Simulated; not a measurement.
# NS+ (singlet): the correlation ladder at distance N1–S2 = 1.531 Å, 6-31G, part 2 of 2

Gaussian basis; 6-31G, core rule «outside noble gas», up to 6 orbitals frozen.

## 10. CCSDTQ on RHF

The input, in.yaml:

```yaml
crystal:
  periodic: [false, false, false]
  atoms:
    - {symbol: N, position_ang: [0.000000, 0.000000, 0.000000]}
    - {symbol: S, position_ang: [0.000000, 0.000000, 1.531000]}
basis:
  gaussian: {orbitals: 6-31G}
total_charge: 1
magnetization: {spin_polarized: false}
correlation: {method: ccsdtq, electrons: outside_noble_gas}
```

The run is started by

```bash
$ dft run in.yaml --threads 1 --pin off --events-out ev --progress --plain --max-ram 2393MiB
```

What it wrote:

```text
Functional definition: HF
  name "HF"
  cite "Fock, Z. Phys. 61, 126 (1930) doi:10.1007/BF01340294"
  parent pbe
  exchange = exact_x
  correlation = 0
457 factors; integrals over basis functions are off by at most 3.3e-8 eV
mean field evaluation 1: about -12280.6956 eV, gradient 3.9e1 eV
mean field evaluation 2: about -12280.7016 eV, gradient 3.9e1 eV
mean field evaluation 4: about -12284.3092 eV, gradient 2.1e0 eV
mean field evaluation 8: about -12284.3578 eV, gradient 6.2e-2 eV
mean field evaluation 16: about -12284.3342 eV, gradient 1.7e0 eV
mean field -12284.35782147 eV, -451.4418233024 hartree, gradient 2.9e-6 eV, S^2 0.000000; 0 other end points of the search recorded, 0 dependent functions left out; unrestricted orbitals would lower it
mean field evaluation 32: about -12285.5461 eV, gradient 1.7e-2 eV
mean field evaluation 64: about -12284.5957 eV, gradient 1.4e-3 eV
unrestricted determinant -12285.54610514 eV, -451.4854919218 hartree, S^2 1.1756
6 core orbitals not correlated: weight in the atoms' cores, before any rotation towards them, 1.000 or more for the frozen orbitals, at most 0.000 for the correlated occupied ones
reference -12284.35782147 eV, -451.4418233024 hartree; 5, 5 occupied and 11, 11 virtual orbitals, 457 factors
second order -6.99126443 eV of doubles, -0.00000000 eV of singles
cycle   1  -5.29856811 eV  change     1.7e0 eV  update   2.0e-1
cycle   2  -6.19103510 eV  change   -8.9e-1 eV  update   1.7e-1
cycle   3  -6.41527319 eV  change   -2.2e-1 eV  update   3.2e-2
cycle   4  -6.48211584 eV  change   -6.7e-2 eV  update   1.9e-2
cycle   5  -6.54905845 eV  change   -6.7e-2 eV  update   9.1e-3
cycle   6  -6.54580363 eV  change    3.3e-3 eV  update   2.7e-3
cycle   7  -6.54072359 eV  change    5.1e-3 eV  update   1.1e-3
cycle   8  -6.54176250 eV  change   -1.0e-3 eV  update   4.2e-4
cycle   9  -6.54157214 eV  change    1.9e-4 eV  update   1.6e-4
cycle  10  -6.54163187 eV  change   -6.0e-5 eV  update   7.8e-5
cycle  11  -6.54157686 eV  change    5.5e-5 eV  update   2.8e-5
cycle  12  -6.54158090 eV  change   -4.0e-6 eV  update   1.1e-5
cycle  13  -6.54158041 eV  change    5.0e-7 eV  update   4.6e-6
cycle  14  -6.54158255 eV  change   -2.1e-6 eV  update   2.0e-6
cycle  15  -6.54157771 eV  change    4.8e-6 eV  update   8.3e-7
cycle  16  -6.54157804 eV  change   -3.3e-7 eV  update   3.3e-7
Total energy: -12290.89939951 eV, -451.6822218613 hartree
```

It took 6 s on 1 thread of Arm Neoverse V1, shared host.

From the report: correlation -6.5416 eV; T1 0.021; largest double amplitude 0.18.

## 11. CCSDTQ on UHF

in.yaml: that of step 10 with these lines changed.

```diff
@@ -8,3 +8,3 @@
 total_charge: 1
-magnetization: {spin_polarized: false}
+magnetization: {spin_polarized: true, initial_magnetization: 0}
 correlation: {method: ccsdtq, electrons: outside_noble_gas}
```

Same command.

What it wrote:

```text
Functional definition: HF
  name "HF"
  cite "Fock, Z. Phys. 61, 126 (1930) doi:10.1007/BF01340294"
  parent pbe
  exchange = exact_x
  correlation = 0
457 factors; integrals over basis functions are off by at most 3.3e-8 eV
mean field evaluation 1: about -12280.6129 eV, gradient 2.7e1 eV
mean field evaluation 2: about -12280.7358 eV, gradient 2.7e1 eV
mean field evaluation 4: about -12284.3039 eV, gradient 1.5e0 eV
mean field evaluation 8: about -12284.3578 eV, gradient 1.1e-1 eV
mean field evaluation 16: about -12284.6343 eV, gradient 1.8e0 eV
mean field evaluation 32: about -12284.5868 eV, gradient 3.8e-1 eV
mean field evaluation 64: about -12284.3578 eV, gradient 4.5e-4 eV
mean field evaluation 96: about -12285.5433 eV, gradient 5.2e-1 eV
mean field evaluation 128: about -12284.5956 eV, gradient 2.2e-2 eV
mean field evaluation 160: about -12281.3417 eV, gradient 5.9e-1 eV
mean field evaluation 192: about -12280.9184 eV, gradient 9.9e-2 eV
mean field evaluation 224: about -12280.9210 eV, gradient 2.6e-4 eV
mean field -12285.54610515 eV, -451.4854919219 hartree, gradient 2.8e-6 eV, S^2 1.175583; 6 other end points of the search recorded, 0 dependent functions left out
determinant -12285.54610515 eV, -451.4854919219 hartree, with singles and doubles -12290.56290761 eV, -451.6698560120 hartree
determinant -12284.59568216 eV, -451.4505645215 hartree, with singles and doubles -12290.62521778 eV, -451.6721458685 hartree
determinant -12285.54610515 eV, -451.4854919219 hartree, with singles and doubles -12290.59226771 eV, -451.6709349758 hartree
determinant -12284.59568216 eV, -451.4505645215 hartree, with singles and doubles -12290.64712866 eV, -451.6729510783 hartree
6 core orbitals not correlated: weight in the atoms' cores, before any rotation towards them, 1.000 or more for the frozen orbitals, at most 0.000 for the correlated occupied ones
reference -12284.59568216 eV, -451.4505645215 hartree; 5, 5 occupied and 11, 11 virtual orbitals, 457 factors
second order -4.71077007 eV of doubles, -0.00000000 eV of singles
cycle   1  -4.44425600 eV  change    2.7e-1 eV  update   2.0e-1
cycle   2  -5.28789028 eV  change   -8.4e-1 eV  update   1.1e-1
cycle   3  -6.19789656 eV  change   -9.1e-1 eV  update   9.6e-2
cycle   4  -6.32259975 eV  change   -1.2e-1 eV  update   3.7e-2
cycle   5  -6.26825542 eV  change    5.4e-2 eV  update   1.8e-2
cycle   6  -6.32074767 eV  change   -5.2e-2 eV  update   6.3e-3
cycle   7  -6.31886826 eV  change    1.9e-3 eV  update   3.6e-3
cycle   8  -6.30390299 eV  change    1.5e-2 eV  update   1.8e-3
cycle   9  -6.30876262 eV  change   -4.9e-3 eV  update   1.0e-3
cycle  10  -6.31045317 eV  change   -1.7e-3 eV  update   4.8e-4
cycle  11  -6.30793796 eV  change    2.5e-3 eV  update   2.7e-4
cycle  12  -6.30779321 eV  change    1.4e-4 eV  update   1.3e-4
cycle  13  -6.30786740 eV  change   -7.4e-5 eV  update   5.7e-5
cycle  14  -6.30788566 eV  change   -1.8e-5 eV  update   3.1e-5
cycle  15  -6.30789689 eV  change   -1.1e-5 eV  update   1.4e-5
cycle  16  -6.30789995 eV  change   -3.1e-6 eV  update   5.6e-6
cycle  17  -6.30790045 eV  change   -5.0e-7 eV  update   2.4e-6
cycle  18  -6.30790252 eV  change   -2.1e-6 eV  update   1.5e-6
cycle  19  -6.30790510 eV  change   -2.6e-6 eV  update   5.9e-7
cycle  20  -6.30790576 eV  change   -6.6e-7 eV  update   2.9e-7
Total energy: -12290.90358793 eV, -451.6823757826 hartree
```

Wall time 40 s (1 thread of Arm Neoverse V1, shared host); peak memory 0.37 GiB.

From the report: ⟨S²⟩ of the determinant 0.641 (pure singlet: 0.00); correlation -6.3079 eV; T1 0.120; largest double amplitude 0.22. The determinant of CCSDTQ (⟨S²⟩ 0.64) is far from a pure spin state, so its energy mixes those of several spin states; high orders of coupled cluster remove much of that, low ones don't.

## 12. CASSCF and MRCISD+Q, 2 electrons in 2 orbitals

in.yaml: that of step 11 with these lines changed.

```diff
@@ -8,3 +8,2 @@
 total_charge: 1
-magnetization: {spin_polarized: true, initial_magnetization: 0}
-correlation: {method: ccsdtq, electrons: outside_noble_gas}
+correlation: {method: fic_mrcisd_q, electrons: outside_noble_gas, active_space: {window: {electrons: 2, orbitals: 2}}}
```

The command is unchanged.

What it wrote:

```text
Functional definition: HF
  name "HF"
  cite "Fock, Z. Phys. 61, 126 (1930) doi:10.1007/BF01340294"
  parent pbe
  exchange = exact_x
  correlation = 0
272 factors; integrals over basis functions are off by at most 1.5e-4 eV
mean field evaluation 1: about -12280.6948 eV, gradient 3.9e1 eV
mean field evaluation 2: about -12280.7011 eV, gradient 3.9e1 eV
mean field evaluation 4: about -12284.3089 eV, gradient 2.1e0 eV
mean field evaluation 8: about -12284.3575 eV, gradient 6.2e-2 eV
a density is far from that of the atoms, so the factors are made again for it
301 factors; integrals over basis functions are off by at most 4.4e-5 eV
mean field evaluation 16: about -12284.3578 eV, gradient 2.0e-6 eV
mean field -12284.35780971 eV, -451.4418228701 hartree, gradient 2.6e-6 eV, S^2 0.000000; 1 other end points of the search recorded, 0 dependent functions left out; unrestricted orbitals would lower it
reference -12284.35780971 eV, -451.4418228701 hartree; 11, 11 occupied and 11, 11 virtual orbitals, 301 factors
state -12285.73494542 eV, -451.4924316741 hartree
contracted CI cycle   1: correlation 0.00000000 eV, 0.0000000000 hartree, residual 1.61e1 eV
contracted CI cycle   2: correlation -4.01252989 eV, -0.1474577537 hartree, residual 4.08e0 eV
contracted CI cycle   3: correlation -4.38502864 eV, -0.1611468304 hartree, residual 1.45e0 eV
contracted CI cycle   4: correlation -4.43456323 eV, -0.1629671930 hartree, residual 5.88e-1 eV
contracted CI cycle   5: correlation -4.44236580 eV, -0.1632539321 hartree, residual 1.99e-1 eV
contracted CI cycle   6: correlation -4.44320568 eV, -0.1632847969 hartree, residual 5.89e-2 eV
contracted CI cycle   7: correlation -4.44327626 eV, -0.1632873909 hartree, residual 1.57e-2 eV
contracted CI cycle   8: correlation -4.44328163 eV, -0.1632875883 hartree, residual 4.22e-3 eV
contracted CI cycle   9: correlation -4.44328199 eV, -0.1632876015 hartree, residual 1.32e-3 eV
contracted CI cycle  10: correlation -4.44328203 eV, -0.1632876030 hartree, residual 5.07e-4 eV
state -12285.73494542 eV, -451.4924316741 hartree; corrected -12290.67605502 eV, -451.6740141024 hartree
Total energy: -12290.67605502 eV, -451.6740141024 hartree
```

Run time: 0.48 s. Hardware: 1 thread of Arm Neoverse V1, shared host.

From the report: 4 determinants; active occupations 1.82, 0.18.

## 13. CASSCF and NEVPT2, 2 electrons in 2 orbitals

in.yaml: that of step 12 with these lines changed.

```diff
@@ -8,2 +8,2 @@
 total_charge: 1
-correlation: {method: fic_mrcisd_q, electrons: outside_noble_gas, active_space: {window: {electrons: 2, orbitals: 2}}}
+correlation: {method: sc_nevpt2, electrons: outside_noble_gas, active_space: {window: {electrons: 2, orbitals: 2}}}
```

Launched as before.

What it wrote:

```text
Functional definition: HF
  name "HF"
  cite "Fock, Z. Phys. 61, 126 (1930) doi:10.1007/BF01340294"
  parent pbe
  exchange = exact_x
  correlation = 0
272 factors; integrals over basis functions are off by at most 1.5e-4 eV
mean field evaluation 1: about -12280.6948 eV, gradient 3.9e1 eV
mean field evaluation 2: about -12280.7011 eV, gradient 3.9e1 eV
mean field evaluation 4: about -12284.3089 eV, gradient 2.1e0 eV
mean field evaluation 8: about -12284.3575 eV, gradient 6.2e-2 eV
a density is far from that of the atoms, so the factors are made again for it
301 factors; integrals over basis functions are off by at most 4.4e-5 eV
mean field evaluation 16: about -12284.3578 eV, gradient 2.0e-6 eV
mean field -12284.35780971 eV, -451.4418228701 hartree, gradient 2.6e-6 eV, S^2 0.000000; 1 other end points of the search recorded, 0 dependent functions left out; unrestricted orbitals would lower it
reference -12284.35780971 eV, -451.4418228701 hartree; 11, 11 occupied and 11, 11 virtual orbitals, 301 factors
state -12285.73494542 eV, -451.4924316741 hartree
state -12285.73494542 eV, -451.4924316741 hartree; corrected -12290.57528483 eV, -451.6703108663 hartree
Total energy: -12290.57528483 eV, -451.6703108663 hartree
```

It took 0.36 s on 1 thread of Arm Neoverse V1, shared host.

From the report: 4 determinants; active occupations 1.82, 0.18.

## 14. CASSCF and MRCISD+Q, 10 electrons in 8 orbitals

The input, in.yaml:

```yaml
crystal:
  periodic: [false, false, false]
  atoms:
    - {symbol: N, position_ang: [0.000000, 0.000000, 0.000000]}
    - {symbol: S, position_ang: [0.000000, 0.000000, 1.531000]}
basis:
  gaussian: {orbitals: 6-31G}
total_charge: 1
correlation: {method: fic_mrcisd_q, electrons: outside_noble_gas, active_space: {window: {electrons: 10, orbitals: 8}, shells: [{species: "N", l: s, shell: 2}, {species: "N", l: p, shell: 2}, {species: S, l: s, shell: 3}, {species: S, l: p, shell: 3}]}}
```

The command is unchanged.

What it wrote:

```text
Functional definition: HF
  name "HF"
  cite "Fock, Z. Phys. 61, 126 (1930) doi:10.1007/BF01340294"
  parent pbe
  exchange = exact_x
  correlation = 0
457 factors; integrals over basis functions are off by at most 3.3e-8 eV
mean field evaluation 1: about -12280.6956 eV, gradient 3.9e1 eV
mean field evaluation 2: about -12280.7016 eV, gradient 3.9e1 eV
mean field evaluation 4: about -12284.3092 eV, gradient 2.1e0 eV
mean field evaluation 8: about -12284.3578 eV, gradient 6.2e-2 eV
mean field -12284.35782147 eV, -451.4418233024 hartree, gradient 2.9e-6 eV, S^2 0.000000; 0 other end points of the search recorded, 0 dependent functions left out; unrestricted orbitals would lower it
reference -12284.35782147 eV, -451.4418233024 hartree; 11, 11 occupied and 11, 11 virtual orbitals, 457 factors
state -12289.56253774 eV, -451.6330930971 hartree
contracted CI cycle   1: correlation 0.00000000 eV, 0.0000000000 hartree, residual 9.50e0 eV
contracted CI cycle   2: correlation -1.26773558 eV, -0.0465884233 hartree, residual 1.82e0 eV
contracted CI cycle   3: correlation -1.31238359 eV, -0.0482292072 hartree, residual 4.04e-1 eV
contracted CI cycle   4: correlation -1.31454624 eV, -0.0483086834 hartree, residual 1.04e-1 eV
contracted CI cycle   5: correlation -1.31467595 eV, -0.0483134501 hartree, residual 2.47e-2 eV
contracted CI cycle   6: correlation -1.31468395 eV, -0.0483137441 hartree, residual 6.24e-3 eV
contracted CI cycle   7: correlation -1.31468445 eV, -0.0483137623 hartree, residual 1.33e-3 eV
state -12289.56253774 eV, -451.6330930971 hartree; corrected -12290.90530751 eV, -451.6824389762 hartree
Total energy: -12290.90530751 eV, -451.6824389762 hartree
Checks for a lower state left out: starts, orbital_swaps
```

Run time: 2.2 s. Hardware: 1 thread of Arm Neoverse V1, shared host.

From the report: 792 determinants; active occupations 2.00, 1.98, 1.95, 1.88, 1.88, 0.13, 0.13, 0.05.

## 15. CASSCF and NEVPT2, 10 electrons in 8 orbitals

The input, in.yaml:

```yaml
crystal:
  periodic: [false, false, false]
  atoms:
    - {symbol: N, position_ang: [0.000000, 0.000000, 0.000000]}
    - {symbol: S, position_ang: [0.000000, 0.000000, 1.531000]}
basis:
  gaussian: {orbitals: 6-31G}
total_charge: 1
correlation: {method: sc_nevpt2, electrons: outside_noble_gas, active_space: {window: {electrons: 10, orbitals: 8}, shells: [{species: "N", l: s, shell: 2}, {species: "N", l: p, shell: 2}, {species: S, l: s, shell: 3}, {species: S, l: p, shell: 3}]}}
```

The command is unchanged.

What it wrote:

```text
Functional definition: HF
  name "HF"
  cite "Fock, Z. Phys. 61, 126 (1930) doi:10.1007/BF01340294"
  parent pbe
  exchange = exact_x
  correlation = 0
457 factors; integrals over basis functions are off by at most 3.3e-8 eV
mean field evaluation 1: about -12280.6956 eV, gradient 3.9e1 eV
mean field evaluation 2: about -12280.7016 eV, gradient 3.9e1 eV
mean field evaluation 4: about -12284.3092 eV, gradient 2.1e0 eV
mean field evaluation 8: about -12284.3578 eV, gradient 6.2e-2 eV
mean field -12284.35782147 eV, -451.4418233024 hartree, gradient 2.9e-6 eV, S^2 0.000000; 0 other end points of the search recorded, 0 dependent functions left out; unrestricted orbitals would lower it
reference -12284.35782147 eV, -451.4418233024 hartree; 11, 11 occupied and 11, 11 virtual orbitals, 457 factors
state -12289.56253774 eV, -451.6330930971 hartree
state -12289.56253774 eV, -451.6330930971 hartree; corrected -12290.59609517 eV, -451.6710756321 hartree
Total energy: -12290.59609517 eV, -451.6710756321 hartree
Checks for a lower state left out: starts, orbital_swaps
```

Wall time 1.4 s (1 thread of Arm Neoverse V1, shared host).

From the report: 792 determinants; active occupations 2.00, 1.98, 1.95, 1.88, 1.88, 0.13, 0.13, 0.05.

## 16. Full CI

The input, in.yaml:

```yaml
crystal:
  periodic: [false, false, false]
  atoms:
    - {symbol: N, position_ang: [0.000000, 0.000000, 0.000000]}
    - {symbol: S, position_ang: [0.000000, 0.000000, 1.531000]}
basis:
  gaussian: {orbitals: 6-31G}
total_charge: 1
correlation: {method: fci, electrons: outside_noble_gas}
```

Launched as before.

What it wrote:

```text
Functional definition: HF
  name "HF"
  cite "Fock, Z. Phys. 61, 126 (1930) doi:10.1007/BF01340294"
  parent pbe
  exchange = exact_x
  correlation = 0
457 factors; integrals over basis functions are off by at most 3.3e-8 eV
mean field evaluation 1: about -12280.6956 eV, gradient 3.9e1 eV
mean field evaluation 2: about -12280.7016 eV, gradient 3.9e1 eV
mean field evaluation 4: about -12284.3092 eV, gradient 2.1e0 eV
mean field evaluation 8: about -12284.3578 eV, gradient 6.2e-2 eV
mean field -12284.35782147 eV, -451.4418233024 hartree, gradient 2.9e-6 eV, S^2 0.000000; 0 other end points of the search recorded, 0 dependent functions left out; unrestricted orbitals would lower it
mean field evaluation 16: about -12285.0305 eV, gradient 2.4e0 eV
unrestricted determinant -12285.54610514 eV, -451.4854919218 hartree, S^2 1.1756
6 core orbitals not correlated: weight in the atoms' cores, before any rotation towards them, 1.000 or more for the frozen orbitals, at most 0.000 for the correlated occupied ones
reference -12284.35782147 eV, -451.4418233024 hartree; 5, 5 occupied and 11, 11 virtual orbitals, 457 factors
state -12290.91735000 eV, -451.6828815295 hartree
Total energy: -12290.91735000 eV, -451.6828815295 hartree
```

Run time: 25 s. Hardware: 1 thread of Arm Neoverse V1, shared host; peak memory 0.48 GiB.

From the report: 4,777,056 determinants, symmetry A1.

## 17. How many determinants matter

Natural occupations of the FCI state about the gap (report; correlated orbitals 1 to 10): 1.988, 1.971, 1.950, 1.870, 1.870, 0.136, 0.136, 0.047, 0.011, 0.005. The count of effectively unpaired electrons, Σ n²(2 − n)², is 0.27; a single determinant of this spin has 0.

## 18. The ladder

The yardstick is full CI for this spin, exact in this basis with these frozen cores. Rows without a time are mean-field rows or come out of runs for another level: lower rungs of the coupled-cluster runs, CASSCF and MRCISD of the multireference runs, or the Hartree-Fock search.

Differences are taken before rounding.

| method | energy from the lowest RHF (meV) | from FCI (meV) | time |
| --- | --- | --- | --- |
| RHF | 0.0 | +6559.5 |  |
| RMP2 | -6991.3 | -431.7 |  |
| UMP2 | -4948.3 | +1611.2 |  |
| CISD | -5596.6 | +962.9 | 0.39 s |
| RCCSD | -6162.9 | +396.7 |  |
| UCCSD | -6289.1 | +270.4 |  |
| RCCSD(T) | -6459.0 | +100.5 | 0.55 s |
| UCCSD(T) | -6480.1 | +79.5 | 0.87 s |
| BCCD(T) | -6466.0 | +93.6 | 0.57 s |
| RCCSDT | -6453.1 | +106.5 |  |
| UCCSDT | -6471.4 | +88.2 |  |
| CISDTQ | -6468.9 | +90.6 | 1.6 s |
| RCCSDT(Q) | -6564.8 | -5.3 | 1 s |
| UCCSDT(Q) | -6564.3 | -4.7 | 4.1 s |
| RCCSDTQ | -6541.6 | +18.0 | 6 s |
| UCCSDTQ | -6545.8 | +13.8 | 40 s |
| CASSCF pair | -1377.1 | +5182.4 |  |
| NEVPT2 pair | -6217.5 | +342.1 | 0.36 s |
| MRCISD pair | -5820.4 | +739.1 |  |
| MRCISD+Q pair | -6318.2 | +241.3 | 0.48 s |
| CASSCF valence | -5204.7 | +1354.8 |  |
| NEVPT2 valence | -6238.3 | +321.3 | 1.4 s |
| MRCISD valence | -6519.4 | +40.1 |  |
| MRCISD+Q valence | -6547.5 | +12.0 | 2.2 s |
| FCI | -6559.5 | 0 | 25 s |

Among the levels timed on like hardware and quicker than the yardstick, those that no quicker one beats, quickest first: NEVPT2 pair (0.36 s, +342.1 meV); MRCISD+Q pair (0.48 s, +241.3 meV); RCCSD(T) (0.55 s, +100.5 meV); BCCD(T) (0.57 s, +93.6 meV); UCCSD(T) (0.87 s, +79.5 meV); RCCSDT(Q) (1 s, -5.3 meV); UCCSDT(Q) (4.1 s, -4.7 meV).

Left out of the table: UHF (another determinant or state than the rows shown).

The program flags RCCSD(T), UCCSD(T), BCCD(T) as in doubt (see the logs), so read those rows with care; the flags are large difference.

## 19. Results

This closing draws on all 2 parts.

```
                         quantity                                                                     value
          FCI from the RHF energy                                                                -6.5595 eV
                    RMP2 from FCI                                                                -431.7 meV
                    UMP2 from FCI                                                               +1611.2 meV
                   RCCSD from FCI                                                                +396.7 meV
                RCCSD(T) from FCI                                                                +100.5 meV
                UCCSD(T) from FCI                                                                 +79.5 meV
               RCCSDT(Q) from FCI                                                                  -5.3 meV
               UCCSDT(Q) from FCI                                                                  -4.7 meV
             NEVPT2 pair from FCI                                                                +342.1 meV
           MRCISD+Q pair from FCI                                                                +241.3 meV
          NEVPT2 valence from FCI                                                                +321.3 meV
levels within 1 kcal/mol (43 meV)  RCCSDT(Q), UCCSDT(Q), RCCSDTQ, UCCSDTQ, MRCISD valence, MRCISD+Q valence
                    T1 diagnostic                                                                     0.026
   effectively unpaired electrons                                                                      0.27
```

**Reading.** RCCSD(T) lands +100.5 meV from the yardstick (1.5 % of the correlation energy). CCSD(T) misses by +100.5 meV on the restricted determinant and by +79.5 meV on the unrestricted one; the two need not hold the same state or core. The occupations show static correlation (0.27 effectively unpaired electrons where one determinant has 0). Of the multireference levels listed MRCISD+Q valence comes nearest in total energy (+12.0 meV), which doesn't show that its space is the better one. Coupled cluster took another determinant than the lowest Hartree-Fock one. These misses are within one basis, not against nature.

For cost: UCCSDT(Q) gets within 4.7 meV in 4.1 s, where FCI took 25 s; the quickest level in the cost chart, NEVPT2 pair, takes 0.36 s and misses by 342.1 meV.
